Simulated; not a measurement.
# r2SCAN/def2-TZVP run of C2H3N (acetonitrile)

What is the vertical ionisation energy of C2H3N (acetonitrile) at r2SCAN/def2-TZVP? 

The calculation is run with an electronic-structure code.

58 further runs of the same task are left out: 1 that didn't finish, 57 set aside as unsound or not needed.

**What is known from experiment.**

The values are for the free molecule in the gas phase, and each $\pm$ is one standard deviation. The rotational lines were measured on low-pressure vapour in absorption cells [1][2].

For the main isotopologue, the ground-state constant $B_0$ is $9198.899134 \pm 0.000011$ MHz [1] or $9198.899167 \pm 0.000011$ MHz [2]. The two differ by three times the quoted error, which is immaterial for a calculation. The axial constant $A_0$ is 158099 MHz [2].

$B_0$ is averaged over zero-point motion, whereas an optimised geometry gives the equilibrium constant $B_e$. One part of the difference can be read from experiment: exciting the CCN bend $\nu_8$ raises $B$ by $27.530277 \pm 0.000049$ MHz [2]. As this mode is doubly degenerate, its zero-point motion alone lifts $B_0$ by about 28 MHz to first order. The other modes contribute too, so this is not the whole correction.

Isotopic substitution tests the geometry atom by atom. $B_0$ is 9194.349983 MHz for CH$_3$$^{13}$CN, 8933.309412 MHz for $^{13}$CH$_3$CN and 8922.038611 MHz for CH$_3$C$^{15}$N, all to better than 0.0001 MHz [1]. The nitrile carbon lies close to the centre of mass, so replacing it changes $B_0$ by only 4.55 MHz, against 265.59 MHz for the methyl carbon. The asymmetric top CH$_2$DCN has $A_0 = 121074.677 \pm 0.020$, $B_0 = 8759.19794 \pm 0.00023$ and $C_0 = 8608.54255 \pm 0.00024$ MHz, in Watson's S reduction [1].

The $^{14}$N quadrupole coupling $eQq$ along the symmetry axis is $-4.22324 \pm 0.0011$ MHz [1] or $-4.22308 \pm 0.0011$ MHz [2]. The fit in [1] relies on earlier hyperfine data, so the closeness of the two values should not be read as independent confirmation. To compare it with a computed field gradient, a value for the nuclear quadrupole moment must be chosen.

The bend $\nu_8$ lies at $365.024365 \pm 0.000009$ cm$^{-1}$ [2]. Its overtone is split into an $l=0$ level at $716.75042 \pm 0.00013$ cm$^{-1}$ and an $l=2$ level at $739.148225 \pm 0.000056$ cm$^{-1}$ [2]. A harmonic calculation places both at exactly twice the fundamental; the measured levels lie about 13 cm$^{-1}$ below and 9 cm$^{-1}$ above that point, so the splitting of 22.40 cm$^{-1}$ tests only an anharmonic treatment. The CC stretch $\nu_4$ at 920.290 cm$^{-1}$ and the CH$_3$ rock $\nu_7$ at 1041.855 cm$^{-1}$ are quoted from earlier work [2]. These two are anharmonic fundamentals, so computed harmonic frequencies should come out somewhat higher.

Sources

[1] "Rotational spectra of isotopic species of methyl cyanide, CH$_3$CN, in their ground vibrational states up to terahertz frequencies" (2009, arXiv:0910.3111)
[2] "Rotational spectroscopy as a tool to investigate interactions between vibrational polyads in symmetric top molecules: low-lying states $v_8 \le 2$ of methyl cyanide, CH$_3$CN" (2015, arXiv:1502.06867)

The runs below aren't set against these values.

## (1) The molecule

C2H3N: 6 atoms, total charge 0, spin state singlet. As SMILES, `CC#N`. The shape is that of a PBE0-D4/def2-TZVP optimisation.

Bond lengths: C1–C2 1.449 Å, C2–N3 1.149 Å, C1–H4 1.091 Å, C1–H5 1.091 Å, C1–H6 1.091 Å. Angles: C1–C2–N3 180.0°, C2–C1–H4 110.1°, C2–C1–H5 110.1°, C2–C1–H6 110.1°, H4–C1–H5 108.8°, H4–C1–H6 108.8°, H5–C1–H6 108.8°.

## (2) A single-point energy at r2SCAN/def2-TZVP

in.yaml reads:

```yaml
crystal:
  periodic: [false, false, false]
  atoms:
    - symbol: C
      position_ang: [-0.280940, 0.335300, -0.214270]
    - symbol: C
      position_ang: [0.554920, -0.662210, 0.423280]
    - symbol: "N"
      position_ang: [1.217610, -1.453160, 0.928690]
    - symbol: H
      position_ang: [0.116120, 0.582760, -1.199830]
    - symbol: H
      position_ang: [-1.297020, -0.044950, -0.329220]
    - symbol: H
      position_ang: [-0.310690, 1.242250, 0.391350]
basis:
  gaussian:
    orbitals: def2-TZVP
hamiltonian:
  xc: r2scan
accuracy: high
output:
  orbitals: {seedname: orbitals}
```

The run is started by

```
dft run in.yaml --threads 1 --pin off --max-ram 3480MiB --events-out events.jsonl --progress --plain --runs-dir runs
```

Standard output:

```text
Warning: RAYON_NUM_THREADS=1 ignored (pool sized by the plan → 1); use --threads N
Functional definition: r2SCAN
  name "r2SCAN"
  parameter k0 = 0.174
  parameter k1 = 0.065
  parameter a1 = 4.9479
  exchange = r2scan_x(k0 = k0, k1 = k1, a1 = a1)
  correlation = r2scan_c
1892 factors; integrals over basis functions are off by at most 3.7e-9 eV
mean field evaluation 1: about -3604.8920 eV, gradient 5.6e1 eV
mean field evaluation 2: about -3599.4246 eV, gradient 7.2e1 eV
mean field evaluation 4: about -3611.5542 eV, gradient 2.8e0 eV
mean field evaluation 8: about -3611.5800 eV, gradient 2.6e-1 eV
mean field evaluation 16: about -3611.5802 eV, gradient 3.8e-6 eV
mean field -3611.58017173 eV, -132.7231232941 hartree, gradient 8.6e-9 eV, S^2 0.000000; 0 other end points of the search recorded, 0 dependent functions left out
reference -3611.58017240 eV, -132.7231233186 hartree; 11, 11 occupied and 100, 100 virtual orbitals, 1892 factors
Total energy: -3611.58017240 eV, -132.7231233186 hartree
```

It took 4.2 s on 1 thread of Intel Xeon 6975P-C (Granite Rapids), shared host; peak memory 0.3 GiB.

## (3) The doublet cation, same level

in.yaml, as its differences from that of step 2:

```diff
@@ -7,3 +7,3 @@
       position_ang: [0.554920, -0.662210, 0.423280]
-    - symbol: "N"
+    - symbol: N
       position_ang: [1.217610, -1.453160, 0.928690]
@@ -16,8 +16,7 @@
 basis:
-  gaussian:
-    orbitals: def2-TZVP
-hamiltonian:
-  xc: r2scan
+  gaussian: {orbitals: def2-TZVP}
+total_charge: 1
+magnetization: {spin_polarized: true, initial_magnetization: 1}
+hamiltonian: {xc: {name: r2SCAN}}
 accuracy: high
-output:
-  orbitals: {seedname: orbitals}
+output: {orbitals: {seedname: orbitals}}
```

The run is started by

```
dft run in.yaml --threads 1 --pin off --max-ram 3480MiB --events-out events.jsonl --progress --plain --runs-dir runs
```

Standard output, cut to the lines that bear on the results:

```text
Warning: RAYON_NUM_THREADS=1 ignored (pool sized by the plan → 1); use --threads N
[... 2 set-up lines as earlier in the session ...]
[...]
1892 factors; integrals over basis functions are off by at most 3.7e-9 eV
[...]
mean field -3599.47742764 eV, -132.2783556523 hartree, gradient 2.6e-8 eV, S^2 0.753786; 6 other end points of the search recorded, 0 dependent functions left out
reference -3599.47742964 eV, -132.2783557258 hartree; 11, 10 occupied and 100, 101 virtual orbitals, 1892 factors
Total energy: -3599.47742964 eV, -132.2783557258 hartree
```

Run time: 2 min. Hardware: 1 thread of Intel Xeon 6975P-C (Granite Rapids), shared host; peak memory 0.42 GiB.

## (4) Results

At r2SCAN/def2-TZVP:

```
                                          quantity          value
                       singlet C2H3N: total energy  -132.72312 Eh
                        singlet C2H3N: HOMO energy       -8.37 eV
                        singlet C2H3N: LUMO energy        0.13 eV
                      singlet C2H3N: HOMO–LUMO gap        8.50 eV
                      doublet cation: total energy  -132.27836 Eh
doublet cation: HOMO energy (highest over α and β)      -16.77 eV
 doublet cation: LUMO energy (lowest over α and β)      -15.72 eV
                              doublet cation: ⟨S²⟩          0.754
vertical ionisation energy (to the doublet cation)      12.103 eV
```

Removing an electron at fixed nuclei costs 12.10 eV (279 kcal/mol). The negative HOMO energy of the first species, 8.37 eV, lies 3.73 eV below that difference.
